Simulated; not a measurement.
W (bcc (W type), Im-3m) is relaxed with PBE (plane waves, PAW). What lattice parameters of the conventional cell result?

a = 3.184 Å.

Measured, for comparison: a (Å) 3.160 [static lattice; 0 K; as given in Daniel Mejia-Rodriguez, S. B. Trickey, Physical review. B. (2018), arXiv:1807.09216] against 3.184. The calculation is for a static lattice.

Symmetry was held in the PBE relaxation. The run is not spin-polarised. Scalar-relativistic: spin–orbit coupling is off unless named, which matters more the heavier the elements.

Potentials: the later of the program's two PAW sets.
